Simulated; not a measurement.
**Al2H2 (singlet): inputs that go wrong at distance Al1–H3 = 5.575 Å**

2 inputs are run for Al2H2 (singlet) as typed; the log has to tell whether the result can be used and what must change.

Program: an electronic-structure code, Gaussian basis. Level of theory: the settings change from run to run. These are calculated values, not measurements.

9 further runs of the same task are left out: 8 that didn't finish, 1 set aside as unsound or not needed.

### 1 What is computed

The geometry derives from a PBE0/def2-TZVP stationary point (not a proven minimum). One bond is set to the value named and the two fragments are kept rigid.

4 atoms, charge 0, spin multiplicity 1.

Atoms are counted from 1 here; the program's logs count them from 0.

Bond lengths: Al1–Al2 2.634 Å, Al1–H4 1.823 Å, Al2–H4 1.894 Å. Angles: Al2–Al1–H4 46.0°, Al1–Al2–H4 43.8°, Al1–H4–Al2 90.2°.

### 2 Try 1

Contents of in.yaml:

```yaml
crystal:
  periodic: [false, false, false]
  atoms:
    - {symbol: Al, position_ang: [0.000000, 0.126909, 1.202313]}
    - {symbol: Al, position_ang: [0.000000, 0.015120, -1.429312]}
    - {symbol: H, position_ang: [0.000000, -2.565315, 6.084173]}
    - {symbol: H, position_ang: [0.000000, -1.236665, -0.007651]}
basis:
  gaussian: {orbitals: 6-31G}
magnetization: {spin_polarized: false}
correlation: {method: fic_mrcisd_q, electrons: all}
output: {forces: true}
```

Launch:

```console
> dft run in.yaml --threads 1 --pin off --events-out ev --progress --plain --max-ram 2393MiB
```

The program printed:

```text
Error: this correlation method needs an active space: name one as the reference
```

It took 0.03 s on 1 thread of Arm Neoverse V1, shared host.

What is wrong: The run was refused. This method needs an active space and has none. Cure: add an active_space block.

### 3 Try 2

Contents of in.yaml:

```yaml
crystal:
  periodic: [false, false, false]
  atoms:
    - {symbol: Al, position_ang: [0.000000, 0.126909, 1.202313]}
    - {symbol: Al, position_ang: [0.000000, 0.015120, -1.429312]}
    - {symbol: H, position_ang: [0.000000, -2.565315, 6.084173]}
    - {symbol: H, position_ang: [0.000000, -1.236665, -0.007651]}
basis:
  gaussian: {orbitals: 6-31G}
correlation: {method: fic_mrcisd_q, electrons: all, active_space: {window: {electrons: 34, orbitals: 14}}}
```

Same command.

The program printed:

```text
Functional definition: HF
  name "HF"
  cite "Fock, Z. Phys. 61, 126 (1930) doi:10.1007/BF01340294"
  parent pbe
  exchange = exact_x
  correlation = 0
340 factors; integrals over basis functions are off by at most 1.5e-4 eV
mean field evaluation 1: about -13185.4931 eV, gradient 1.1e1 eV
mean field evaluation 2: about -13185.4941 eV, gradient 1.1e1 eV
mean field evaluation 4: about -13185.8098 eV, gradient 9.2e0 eV
mean field evaluation 8: about -13187.5400 eV, gradient 6.3e0 eV
mean field evaluation 16: about -13187.9164 eV, gradient 4.9e-6 eV
mean field evaluation 32: about -13182.6421 eV, gradient 3.7e0 eV
mean field evaluation 64: about -13185.6888 eV, gradient 1.2e1 eV
mean field -13187.91644988 eV, -484.6469904421 hartree, gradient 4.9e-6 eV, S^2 0.000000; 7 other end points of the search recorded, 0 dependent functions left out; unrestricted orbitals would lower it
reference -13187.91644988 eV, -484.6469904421 hartree; 14, 14 occupied and 16, 16 virtual orbitals, 340 factors
Error: 34 electrons in 14 orbitals form no window around the highest filled level of the reference
```

It took 0.42 s on 1 thread of Arm Neoverse V1, shared host.

What is wrong: The run stopped with an error. The active window can't be built from these electrons and orbitals. To mend it, choose counts that fit the spin, the electrons and the basis.

### 4 Summary

| try | level | ended | cause | time |
| --- | --- | --- | --- | --- |
| 1 | 'fic_mrcisd_q'/6-31G | refused | this method needs an active space and has none | 0.03 s |
| 2 | MRCISD+Q(34,14)/6-31G | stopped by an error | the active window can't be built from these electrons and orbitals | 0.42 s |

1 refused, 1 stopped by an error.
